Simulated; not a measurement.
# Lattice thermal conductivity of rock salt KCl

Method: the linearised phonon Boltzmann equation (three-phonon plus isotope scattering); DFT at the LDA level; third-order constants from a 54-atom supercell out to 6.4 Å, harmonic mesh 6×6×6, k mesh 6×6×6, scattering mesh 15×15×15. The cell is the same at all temperatures (no thermal expansion), and four-phonon scattering is left out.

```json
[
 {"T (K)": "100", "κ (W/m/K)": "32", "κ, relaxation time": "24", "coherences (mean)": "0.089"},
 {"T (K)": "150", "κ (W/m/K)": "23", "κ, relaxation time": "17", "coherences (mean)": "0.11"},
 {"T (K)": "200", "κ (W/m/K)": "18", "κ, relaxation time": "13", "coherences (mean)": "0.11"},
 {"T (K)": "250", "κ (W/m/K)": "14", "κ, relaxation time": "10", "coherences (mean)": "0.12"},
 {"T (K)": "300", "κ (W/m/K)": "12", "κ, relaxation time": "8.6", "coherences (mean)": "0.13"},
 {"T (K)": "400", "κ (W/m/K)": "9.4", "κ, relaxation time": "6.6", "coherences (mean)": "0.14"},
 {"T (K)": "500", "κ (W/m/K)": "7.6", "κ, relaxation time": "5.3", "coherences (mean)": "0.15"},
 {"T (K)": "600", "κ (W/m/K)": "6.4", "κ, relaxation time": "4.5", "coherences (mean)": "0.16"},
 {"T (K)": "800", "κ (W/m/K)": "4.9", "κ, relaxation time": "3.4", "coherences (mean)": "0.17"}
]
```

```yaml
mean free path below which half of κ is carried at 300 K: 14 nm
highest_phonon_frequency: 6.6 THz
exponent n of κ ∝ T⁻ⁿ above 300 K: 0.93
```

Computed at 300 K against measurement: lattice thermal conductivity 12 computed, 7.1 measured W/(m K) (+73 %; Cormac Toher, Corey Oses, Jose J. Plata et al., Physical Review Materials (2017), arXiv:1611.05714).  

Supercell, cutoff and meshes were set by a common rule and not converged for this crystal in particular.

Whether this phase is the stable one at each condition was not tested.
